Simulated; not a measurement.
# SiPH (singlet): one geometry, many settings at scale of all distances = 1.324

Aim: run SiPH (singlet) at one geometry under a spread of methods and options, and see what each costs and gives.

Method: the settings change from run to run; program: unnamed code, Gaussian basis.

19 further runs of the same task are left out: 1 for a known fault of the program, 16 that didn't finish, 2 set aside as unsound or not needed.

### 1 What is computed

The geometry derives from a PBE0/def2-TZVP stationary point (not a proven minimum). All distances are scaled together.

3 atoms, charge 0, spin multiplicity 1.

Atoms are counted from 1 here; the program's logs count them from 0.

No contacts short enough for the rule that draws bonds.

### 2 CISDT/6-31G

in.yaml

```yaml
crystal:
  periodic: [false, false, false]
  atoms:
    - {symbol: Si, position_ang: [0.000000, 0.000000, 0.203631]}
    - {symbol: P, position_ang: [0.000000, 0.000000, -2.370754]}
    - {symbol: H, position_ang: [0.000000, 0.000000, 2.167123]}
basis:
  gaussian: {orbitals: 6-31G}
correlation: {active_space: {ras: {orbitals: [5, 0, 13], electrons: 10, max_holes: 3, max_particles: 3}, fixed_orbitals: true}}
```

Started as:

```
dft run in.yaml --threads 1 --pin off --events-out ev --progress --plain --max-ram 2393MiB
```

Log:

```text
Functional definition: HF
  name "HF"
  cite "Fock, Z. Phys. 61, 126 (1930) doi:10.1007/BF01340294"
  parent pbe
  exchange = exact_x
  correlation = 0
312 factors; integrals over basis functions are off by at most 2.0e-4 eV
mean field evaluation 1: about -17138.9509 eV, gradient 2.4e1 eV
mean field evaluation 2: about -17138.9527 eV, gradient 2.4e1 eV
mean field evaluation 4: about -17141.9680 eV, gradient 2.0e0 eV
mean field evaluation 8: about -17142.0309 eV, gradient 2.2e-1 eV
mean field evaluation 16: about -17132.1890 eV, gradient 2.8e0 eV
mean field evaluation 32: about -17132.3203 eV, gradient 5.6e-4 eV
mean field evaluation 64: about -17142.0302 eV, gradient 1.5e-1 eV
mean field -17142.03177667 eV, -629.9580485062 hartree, gradient 5.3e-6 eV, S^2 0.000000; 7 other end points of the search recorded, 0 dependent functions left out
reference -17142.03177667 eV, -629.9580485062 hartree; 15, 15 occupied and 13, 13 virtual orbitals, 312 factors
state -17146.59111853 eV, -630.1256012291 hartree
Total energy: -17146.59111853 eV, -630.1256012291 hartree
```

Wall time 1.1 s (1 thread of Arm Neoverse V2, shared host).

From the report: 29,284 determinants.

### 3 MRCISD+Q(2,5)/6-31G*

in.yaml

```yaml
crystal:
  periodic: [false, false, false]
  atoms:
    - {symbol: Si, position_ang: [0.000000, 0.000000, 0.203631]}
    - {symbol: P, position_ang: [0.000000, 0.000000, -2.370754]}
    - {symbol: H, position_ang: [0.000000, 0.000000, 2.167123]}
basis:
  gaussian: {orbitals: "6-31G*"}
correlation: {method: fic_mrcisd_q, electrons: outside_noble_gas, active_space: {window: {electrons: 2, orbitals: 5}}}
```

Same command.

Log, cut to the lines that bear on the results:

```text
Functional definition: HF
  name "HF"
  cite "Fock, Z. Phys. 61, 126 (1930) doi:10.1007/BF01340294"
  parent pbe
[...]
362 factors; integrals over basis functions are off by at most 5.9e-4 eV
[...]
mean field -17142.44244430 eV, -629.9731402633 hartree, gradient 2.8e-6 eV, S^2 0.000000; 9 other end points of the search recorded, 0 dependent functions left out; unrestricted orbitals would lower it
reference -17142.44244430 eV, -629.9731402633 hartree; 15, 15 occupied and 25, 25 virtual orbitals, 362 factors
state -17143.72467509 eV, -630.0202613757 hartree
contracted CI cycle   1: correlation 0.00000000 eV, 0.0000000000 hartree, residual 1.44e1 eV
contracted CI cycle   2: correlation -4.52800856 eV, -0.1664012455 hartree, residual 3.50e0 eV
contracted CI cycle   3: correlation -4.90860777 eV, -0.1803880084 hartree, residual 1.51e0 eV
[...]
contracted CI cycle   6: correlation -5.00863008 eV, -0.1840637603 hartree, residual 1.46e-1 eV
contracted CI cycle   7: correlation -5.00918662 eV, -0.1840842130 hartree, residual 5.39e-2 eV
contracted CI cycle   8: correlation -5.00926097 eV, -0.1840869454 hartree, residual 2.23e-2 eV
contracted CI cycle   9: correlation -5.00927623 eV, -0.1840875062 hartree, residual 1.10e-2 eV
contracted CI cycle  10: correlation -5.00928012 eV, -0.1840876491 hartree, residual 5.33e-3 eV
contracted CI cycle  11: correlation -5.00928095 eV, -0.1840876795 hartree, residual 2.32e-3 eV
contracted CI cycle  12: correlation -5.00928112 eV, -0.1840876857 hartree, residual 1.05e-3 eV
contracted CI cycle  13: correlation -5.00928115 eV, -0.1840876870 hartree, residual 4.51e-4 eV
contracted CI cycle  14: correlation -5.00928116 eV, -0.1840876872 hartree, residual 2.15e-4 eV
state -17143.72467509 eV, -630.0202613757 hartree; corrected -17149.73468679 eV, -630.2411252317 hartree
Total energy: -17149.73468679 eV, -630.2411252317 hartree
```

Wall time 3.5 s (1 thread of Arm Neoverse V2, shared host).

From the report: 13 determinants; active occupations 1.63, 0.36, 0.00, 0.00, 0.00.

### 4 BCCD(T) on RHF/cc-pVTZ-DK

in.yaml

```yaml
crystal:
  periodic: [false, false, false]
  atoms:
    - {symbol: Si, position_ang: [0.000000, 0.000000, 0.203631]}
    - {symbol: P, position_ang: [0.000000, 0.000000, -2.370754]}
    - {symbol: H, position_ang: [0.000000, 0.000000, 2.167123]}
basis:
  gaussian: {orbitals: cc-pVTZ-DK}
magnetization: {spin_polarized: false}
correlation: {method: bccd_t, electrons: outside_noble_gas}
accuracy: high
output: {forces: true}
```

Launched as before.

Log, cut to the lines that bear on the results:

```text
Functional definition: HF
  name "HF"
  cite "Fock, Z. Phys. 61, 126 (1930) doi:10.1007/BF01340294"
  parent pbe
[...]
1158 factors; integrals over basis functions are off by at most 3.8e-9 eV
[...]
mean field -17182.73363968 eV, -631.4538143830 hartree, gradient 8.0e-8 eV, S^2 0.000000; 12 other end points of the search recorded, 0 dependent functions left out; unrestricted orbitals would lower it
[...]
determinant -17182.73363968 eV, -631.4538143830 hartree, with singles and doubles -17191.22249233 eV, -631.7657739640 hartree
determinant -17180.75354375 eV, -631.3810471996 hartree, with singles and doubles -17188.38944635 eV, -631.6616614444 hartree
determinant -17179.47468054 eV, -631.3340498436 hartree, with singles and doubles -17187.00309649 eV, -631.6107140269 hartree
unrestricted determinant -17184.91152040 eV, -631.5338500232 hartree, S^2 2.3661
10 core orbitals not correlated: weight in the atoms' cores, before any rotation towards them, 1.000 or more for the frozen orbitals, at most 0.000 for the correlated occupied ones
reference -17182.73363968 eV, -631.4538143830 hartree; 5, 5 occupied and 67, 67 virtual orbitals, 1158 factors
second order -7.74322200 eV of doubles, -0.00000000 eV of singles
cycle   1  -8.06344626 eV  change    8.1e-2 eV  update   1.0e-1
[...]
cycle  30  -8.28135127 eV  change  -7.4e-10 eV  update  2.1e-10
perturbative correction -1.02092645 eV, -0.0375183550 hartree
WARN: the results are in doubt because among natural orbitals full CI differs from the method by -0.109 eV
[...]
Total energy: -17192.03591739 eV, -631.7956667837 hartree
Relativity: scalar
Atom 0 at     0.000000     0.000000     0.203631 Å, force     0.000000     0.000000    -1.632202 eV/Å
Atom 1 at     0.000000     0.000000    -2.370754 Å, force     0.000000     0.000000     4.340634 eV/Å
Atom 2 at     0.000000     0.000000     2.167123 Å, force    -0.000000    -0.000000    -2.708432 eV/Å
Dipole moment:    -0.000000    -0.000000     0.201886 e Å
In doubt: among natural orbitals full CI differs from the method by -0.109 eV
```

It took 31 s on 1 thread of Arm Neoverse V2, shared host; peak memory 0.58 GiB.

From the report: correlation -9.3023 eV; largest double amplitude 0.14. Mind the lines of doubt at the end of the log.

### 5 CCSDT on UHF/def2-mTZVP

in.yaml

```yaml
crystal:
  periodic: [false, false, false]
  atoms:
    - {symbol: Si, position_ang: [0.000000, 0.000000, 0.203631]}
    - {symbol: P, position_ang: [0.000000, 0.000000, -2.370754]}
    - {symbol: H, position_ang: [0.000000, 0.000000, 2.167123]}
basis:
  gaussian: {orbitals: def2-mTZVP}
magnetization: {spin_polarized: true, initial_magnetization: 0}
correlation: {method: ccsdt, electrons: valence, diis_vectors: 2}
```

Launched as before.

Log, cut to the lines that bear on the results:

```text
Functional definition: HF
  name "HF"
  cite "Fock, Z. Phys. 61, 126 (1930) doi:10.1007/BF01340294"
  parent pbe
[...]
685 factors; integrals over basis functions are off by at most 1.8e-7 eV
[...]
mean field -17145.74476864 eV, -630.0944984444 hartree, gradient 3.4e-6 eV, S^2 2.384467; 32 other end points of the search recorded, 0 dependent functions left out
determinant -17145.74476864 eV, -630.0944984444 hartree, with singles and doubles -17150.40602156 eV, -630.2657963296 hartree
determinant -17145.25137666 eV, -630.0763666235 hartree, with singles and doubles -17149.70123555 eV, -630.2398959215 hartree
determinant -17144.76830953 eV, -630.0586142337 hartree, with singles and doubles -17149.50629670 eV, -630.2327320508 hartree
determinant -17144.53181668 eV, -630.0499232821 hartree, with singles and doubles -17150.14590236 eV, -630.2562371254 hartree
[...]
determinant -17144.53181668 eV, -630.0499232821 hartree, with singles and doubles -17150.38770279 eV, -630.2651231274 hartree
determinant -17144.52114894 eV, -630.0495312496 hartree, with singles and doubles -17150.38558008 eV, -630.2650451189 hartree
determinant -17143.46297694 eV, -630.0106441461 hartree, with singles and doubles -17150.36080436 eV, -630.2641346282 hartree
10 core orbitals not correlated: weight in the atoms' cores, before any rotation towards them, 1.000 or more for the frozen orbitals, at most 0.000 for the correlated occupied ones
reference -17145.74476864 eV, -630.0944984444 hartree; 5, 5 occupied and 32, 32 virtual orbitals, 685 factors
second order -3.24393736 eV of doubles, -0.00000000 eV of singles
cycle   1  -3.88128201 eV  change   -6.4e-1 eV  update   1.1e-1
[...]
cycle   5  -5.32751288 eV  change    4.0e-7 eV  update   3.8e-7
WARN: the results are in doubt because among natural orbitals full CI differs from the method by -0.157 eV
Total energy: -17151.07228152 eV, -630.2902809315 hartree
In doubt: among natural orbitals full CI differs from the method by -0.157 eV
```

Run time: 46 s. Hardware: 1 thread of Arm Neoverse V2, shared host.

From the report: ⟨S²⟩ of the determinant 2.384 (pure singlet: 0.00); correlation -5.3275 eV; T1 0.152; largest double amplitude 0.26. The determinant is far from a pure spin state, so its energy mixes those of several spin states (harmless only where they are near-degenerate, as at dissociation). Mind the lines of doubt at the end of the log.

### 6 The runs in one table

 † marks a result that the program doubts.

```
                      level         correlated  functions  energy (eV)   time
                CISDT/6-31G            valence         28  -17146.5911  1.1 s
       MRCISD+Q(2,5)/6-31G*  outside noble gas         40  -17149.7347  3.5 s
BCCD(T) on RHF/cc-pVTZ-DK †  outside noble gas         82  -17192.0359   31 s
  CCSDT on UHF/def2-mTZVP †            valence         47  -17151.0723   46 s
```

### 7 What came out

```
quantity                            value
    runs                                4
quickest               CISDT/6-31G, 1.1 s
 slowest  CCSDT on UHF/def2-mTZVP †, 46 s
```

In words: Total energies in different bases, with other cores or another treatment of relativity can't be set against each other. CCSDT on UHF/def2-mTZVP † took 43 times as long as CISDT/6-31G; the jobs differ in more than the method.
